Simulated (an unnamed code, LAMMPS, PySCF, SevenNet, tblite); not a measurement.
## Equilibrium lattice constant a of 3C-SiC: levels of theory against measurement

Reference value: 4.346 Å (measured, static lattice: zero-point anharmonic expansion removed, our sources range from 4.341 to 4.348; as tabulated in Mejia-Rodriguez and Trickey (2018), arXiv:1807.09216).

| level (code) | value (Å) | error (%) |
|---|---|---|
| Vashishta SiC.vashishta (LAMMPS) | 4.358 | +0.28 |
| GFN1-xTB (tblite) | 4.484 | +3.18 |
| SevenNet-l3i5 | 4.380 | +0.78 |
| LDA (unnamed code) | 4.329 | -0.39 |
| PBE (unnamed code) | 4.380 | +0.78 |
| PBEsol (unnamed code) | 4.357 | +0.25 |
| rVV10 (unnamed code) | 4.394 | +1.10 |
| r²SCAN (unnamed code) | 4.356 | +0.23 |
| r²SCAN0 (unnamed code) | 4.337 | -0.21 |
| r²SCANh (unnamed code) | 4.348 | +0.05 |
| Hartree–Fock (unnamed code) | 4.366 | +0.46 |
| MP2 (PySCF) | 4.347 ± 0.02 | +0.02 |

Once the reference is moved by up to 0.12 % (a margin picked here for doubts on the reference and the settings) and values within 0.10 % count as equal, the nearest can be MP2 (+0.02 %), r²SCANh (+0.05 %), r²SCAN0 (-0.21 %), r²SCAN (+0.23 %), PBEsol (+0.25 %) or Vashishta SiC.vashishta (+0.28 %). Of all levels in the table, GFN1-xTB (+3.18 %) misses by most. Within 2 %: Vashishta SiC.vashishta, SevenNet-l3i5, LDA, PBE, PBEsol, rVV10, r²SCAN, r²SCAN0, r²SCANh, Hartree–Fock, MP2.

A ± on a computed value is a rough bar: the spread of its extrapolation, a floor set from checks against published values, or a statistical error. GFN1-xTB: the method was fitted mainly to molecules. GFN1-xTB: the run uses a supercell at the zone centre in place of a k mesh. Cutoffs and k meshes differ between the levels. The unnamed code's density-functional and Hartree–Fock values are scalar-relativistic unless marked +SOC, with PAW data made under PBE.

Empirical potentials (Vashishta SiC.vashishta) are fitted to chosen data: where that held the value shown, agreement is built in, and what lay outside the fit can be far off. Machine-learned potentials (SevenNet-l3i5) are trained on DFT data: a solid inside that data is no test of them.

Differences are worked out from the printed values.

The unnamed code is a first-principles code.
